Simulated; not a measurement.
Results of rVV10 (PAW) for chalcopyrite AgGaS₂.

Settings: plane-wave cutoff 520 eV, 8×8×8 k mesh, Fermi–Dirac smearing 0.01 eV, no spin polarisation, scalar-relativistic PAW data made under PBE.

Shape and atoms are relaxed at each volume.

Pressure at four volumes; x = ln(V/22.313 Å³). One pressure is withheld.

```json
[
 {"V (Å³/atom)": "21.421", "x": "-0.0408", "P (GPa)": "?"},
 {"V (Å³/atom)": "21.867", "x": "-0.0202", "P (GPa)": "1.33"},
 {"V (Å³/atom)": "22.313", "x": "0.0000", "P (GPa)": "0.01"},
 {"V (Å³/atom)": "23.206", "x": "0.0392", "P (GPa)": "-2.22"}
]
```

Problem. Pass a parabola P(x) through the three rows shown, estimate the bulk modulus and its pressure derivative near zero pressure, and predict the withheld pressure.

Solution. Slopes between the rows: (0.01 − (1.33))/(0.0000 − (-0.0202)) = -65.35 and (-2.22 − (0.01))/(0.0392 − (0.0000)) = -56.89 GPa. Their difference over the span 0.0594 is c = 8.46/0.0594 = 142.4 GPa, so P(x) = 1.33 + (-65.35)(x − (-0.0202)) + 142.4 (x − (-0.0202))(x − (0.0000)). At the middle row B = −dP/dx = −[-65.35 + 142.4 × 0.0202] = 62.5 GPa, and B′ = dB/dP = 2c/B = 4.6. At x = -0.0408 the parabola gives 2.80 GPa; the run gives 2.81 GPa. The Birch–Murnaghan fit to the energies at all volumes has B0 = 62.3 GPa and B′ = 4.7.

Measured, for comparison: bulk modulus 67 GPa (temperature not stated, not corrected to a static lattice, our sources range from 60.0 to 72.2; as tabulated in Toher et al. (2017), arXiv:1611.05714). Computed (rounded) less measured: bulk modulus not scored (sources differ).

Note: the bulk modulus comes from volumes at which shape and atoms were relaxed.
